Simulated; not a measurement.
# H₂Cl (doublet): trial inputs and their diagnosis at distance H1–H2 along a hydrogen transfer = 0.995 Å

2 inputs are run for H₂Cl (doublet) as typed; the log has to tell whether the result can be used and what must change.

Computed with an electronic-structure code, Gaussian basis. Level: the settings change from run to run.

### Step 1. The geometry

The geometry derives from fragments relaxed apart (PBE0/def2-TZVP) and kept rigid, so it is no stationary point. A hydrogen atom is moved between rigid fragments.

3 atoms, charge 0, spin multiplicity 2.

Atoms are counted from 1 here; the program's logs count them from 0.

No contacts short enough for the rule that draws bonds.

As a file:

```xyz
3

H     0.00000    0.00000   -1.22433
H     0.00000    0.00000   -0.22933
Cl    0.00000    0.00000    1.45367
```

### Step 2. Input 1

in.yaml

```yaml
crystal:
  periodic: [false, false, false]
  atoms:
    - {symbol: H, position_ang: [0.300000, 0.300000, -0.179333]}
    - {symbol: H, position_ang: [0.000000, 0.000000, -0.229333]}
    - {symbol: Cl, position_ang: [0.000000, 0.000000, 1.453667]}
basis:
  gaussian: {orbitals: 6-31G, fitting: {mean_field: def2-universal-jkfit}}
magnetization: {spin_polarized: false, initial_magnetization: 1}
hamiltonian: {xc: hf}
accuracy: high
output: {orbitals: {seedname: orbitals}}
```

Launch:

```sh
> dft run in.yaml --threads 1 --pin off --events-out ev --progress --plain --max-ram 2393MiB
```

The program printed:

```text
Functional definition: HF
  name "HF"
  cite "Fock, Z. Phys. 61, 126 (1930) doi:10.1007/BF01340294"
  parent pbe
  exchange = exact_x
  correlation = 0
164 factors; integrals over basis functions are off by at most 2.7e-2 eV
mean field evaluation 1: about -12525.9644 eV, gradient 1.0e1 eV
mean field evaluation 2: about -12526.7013 eV, gradient 2.3e0 eV
mean field evaluation 4: about -12526.7468 eV, gradient 2.2e-1 eV
mean field evaluation 8: about -12526.7472 eV, gradient 2.5e-8 eV
mean field -12526.74724322 eV, -460.3494702540 hartree, gradient 2.5e-8 eV, S^2 0.750000; 0 other end points of the search recorded, 0 dependent functions left out
reference -12526.74724322 eV, -460.3494702540 hartree; 10, 9 occupied and 7, 8 virtual orbitals, 164 factors
Total energy: -12526.74724322 eV, -460.3494702540 hartree
```

It took 0.09 s on 1 thread of Arm Neoverse V1, shared host.

Diagnosis: The run converged, which proves nothing about the input. One atom lies on top of another. The shortest distance is 0.43 Å, against 0.99 Å in the geometry of step 1. Its energy belongs to another geometry. To mend it, restore its position.

### Step 3. Input 2

in.yaml

```yaml
crystal:
  periodic: [false, false, false]
  atoms:
    - {symbol: H, position_ang: [0.000000, 0.000000, -1.224333]}
    - {symbol: H, position_ang: [0.000000, 0.000000, -0.229333]}
    - {symbol: Cl, position_ang: [0.000000, 0.000000, 1.453667]}
basis:
  gaussian: {orbitals: def2-mTZVP}
magnetization: {spin_polarized: false, initial_magnetization: 1}
correlation: {active_space: {window: {electrons: 3, orbitals: 3}, states: [{multiplicity: 2, irrep: E1u, weights: [1]}]}}
```

Same command.

The program printed:

```text
Functional definition: HF
  name "HF"
  cite "Fock, Z. Phys. 61, 126 (1930) doi:10.1007/BF01340294"
  parent pbe
  exchange = exact_x
  correlation = 0
396 factors; integrals over basis functions are off by at most 2.2e-7 eV
mean field evaluation 1: about -12531.4803 eV, gradient 9.3e0 eV
mean field evaluation 2: about -12531.4806 eV, gradient 9.3e0 eV
mean field evaluation 4: about -12532.1338 eV, gradient 1.1e0 eV
mean field evaluation 8: about -12532.1883 eV, gradient 3.0e-1 eV
mean field evaluation 16: about -12531.4832 eV, gradient 3.5e-1 eV
mean field evaluation 32: about -12532.1913 eV, gradient 4.7e-1 eV
mean field -12532.19278718 eV, -460.5495903036 hartree, gradient 2.8e-6 eV, S^2 0.750000; 7 other end points of the search recorded, 0 dependent functions left out
reference -12532.19278718 eV, -460.5495903036 hartree; 10, 9 occupied and 18, 19 virtual orbitals, 396 factors
Error: the irrep E1u is not accepted for these orbitals, which take A1, B1, B2, A2, or 1 to 4
```

Run time: 0.24 s. Hardware: 1 thread of Arm Neoverse V1, shared host.

What is wrong: The run stopped with an error. The symmetry label isn't in the molecule's group. Fix: name an irrep that the log lists.

### Step 4. How the runs ended

```
input                   level                ended                                             cause    time
    1                HF/6-31G            converged                   one atom lies on top of another  0.09 s
    2  CASSCF(3,3)/def2-mTZVP  stopped by an error  the symmetry label isn't in the molecule's group  0.24 s
```

1 converged, 1 stopped by an error. The input that converges on a wrong geometry or spin is the dangerous one: no error points at it, so geometry and ⟨S²⟩ have to be checked.
